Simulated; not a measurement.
Screening note. The pitch of a micro-beam scales with √(E/ρ), and the ratio of shear to bulk modulus hints at brittleness.

Si serves as the reference. A doubly clamped beam 10 μm long and 500 nm thick, first flexural mode, no residual stress.

Computed with a plane-wave PAW program. K, G: PBE, elastic tensor, Hill average; density, volume per atom: PBE, relaxed cell.

Started from generated or typed cells, with no claim that the phase is known: 4H-GaN; BBi (zinc blende); 4H-BN. Runs started from generated or typed cells of the structure named: AlN; 3C-SiC; Si. Over 15 meV/atom above the lowest phase of their formula at hand: 4H-BN (68 meV/atom, r²SCAN), TiSi2 (24 meV/atom, r²SCAN). Run without spin polarisation: Ni3Si. Spin–orbit coupling is left out unless named.

The figures follow from the printed values by these rules: Pugh ratio k = G/K (over about 0.57 points to brittle, under it to ductile behaviour); E = 9KG/(3K + G); bar speed = √(E/ρ); f = 1.028 √(E/ρ) t/L², in MHz for km/s, nm and μm.

```csv
crystal,K (GPa),G (GPa),density (g/cm³),V (Å³/atom),measured K (GPa),measured G (GPa),k = G/K,E (GPa),bar speed (km/s),beam frequency (MHz)
4H-GaN,172,103,5.91,11.76,–,–,0.60,257.6,6.60,33.9
BBi (zinc blende),73.5,61.0,8.67,21.04,–,–,0.83,143.3,4.07,20.9
4H-BN,371,382,3.46,5.96,–,–,1.03,853.2,15.70,80.7
TiSi2 (Fddd),142,114,4.06,14.17,–,–,___,___,___,___
Ni3Si (Cu3Au type),214,108,7.87,10.78,–,–,0.50,277.3,5.94,30.5
AlN (wurtzite),193,120,3.20,10.65,211,133,0.62,298.2,9.65,49.6
MoSi2 (I4/mmm),204,179,6.20,13.58,–,–,0.88,415.5,8.19,42.1
3C-SiC,213,186,3.17,10.50,225,–,0.87,432.2,11.68,60.0
"Si (diamond type), reference",88.9,62.4,2.28,20.46,99,66.5,0.70,151.7,8.16,41.9
WSi2 (I4/mmm),218,187,9.72,13.67,–,–,___,___,___,___
Be2C (Fm-3m),202,230,2.46,6.76,–,–,1.14,500,14.26,73.3
```

**Question.** What belongs in the gaps?

**Answer.** 
- TiSi2: k = 114/142 = 0.80; E = 9 × 142 × 114/(3 × 142 + 114) = 270 GPa; bar speed: √(270/4.06) = 8.15 km/s; f = 1.028 × 8.15 × 500/10² = 41.9 MHz.
- WSi2: k = 187/218 = 0.86; E = 9 × 218 × 187/(3 × 218 + 187) = 436.3 GPa; bar speed: √(436.3/9.72) = 6.70 km/s; f = 1.028 × 6.70 × 500/10² = 34.4 MHz.

In order of beam frequency, highest first: 4H-BN (80.7 ± 3.6), Be2C (73.3 ± 3.2), 3C-SiC (60.0 ± 2.7), AlN (49.6 ± 2.3), MoSi2 (42.1 ± 1.9) ≈ TiSi2 (41.9 ± 1.9) ≈ Si (41.9 ± 1.9), WSi2 (34.4 ± 1.6) ≈ 4H-GaN (33.9 ± 1.6), Ni3Si (30.5 ± 1.5), BBi (zinc blende) (20.9 ± 0.95). The ± follows from allowances picked for this note (K 10 %, G 10 %, density 4 %), carried to first order and added in quadrature; ≈ joins neighbours closer than their two ± added in quadrature. On this figure 4 of 10 candidates do clearly better than the reference.

K, computed minus measured: AlN −9 %, 3C-SiC −5 %, Si −10 %. G, computed minus measured: AlN −10 %, Si −6 %.

Polycrystal averages of solids that hold B, C, N, O or Si, with a universal anisotropy index under 0.8. Film stress and anchors shift real frequencies, and Pugh's ratio is a rule of thumb. Where several phases of a formula are at hand, those over 0.1 eV/atom above the lowest were not drawn (by r²SCAN where it compared them, else by the largest value; a layered or molecular lowest phase counts only with a dispersion term); other phases could lie lower still. Rows were sampled with a lean to familiar crystals, related or not, whatever their agreement with measurement; tables with many equal figures were not kept. Limits of the draw: G over 60 GPa and over half of K, three elements at most and B, C, N, O or Si among them, no carbonates, anisotropy index under 0.8; for moduli and speeds, an anisotropy index under 2.5, no layered crystals; no unfamiliar magnets, and cubic perovskites only if shown or known to be stable. As a rule kept out of such tables: 4f compounds, open-shell compounds run without a Hubbard term, cells found unstable in the tests at hand, cells close to a higher symmetry, and runs set to a pressure or over 12 % in volume from the crystal's fullest run. A dash marks a value that is not given here.

A measured value of the kinds listed is shown where the reference table holds a checked lead value of that kind for the structure, not marked there as doubtful, approximate or recalled, whatever its agreement with ours; values from the Materials Project, the COD, web pages and sources after 2024 are not used, and direct gaps only where our runs find the gap direct. Measured values: AlN K (temperature not stated), Si G (temperature not stated), as given in Toher et al. 2017, arXiv:1611.05714. AlN G (Hill average of measured single-crystal constants; temperature not stated), as given in arXiv:1811.08464. 3C-SiC K (from single-crystal Cij; temperature not stated), Si K (from single-crystal Cij; temperature not stated), as given in Råsander et al. 2015, arXiv:1505.02379. Differences from them hold thermal and zero-point effects unless the basis says static lattice.
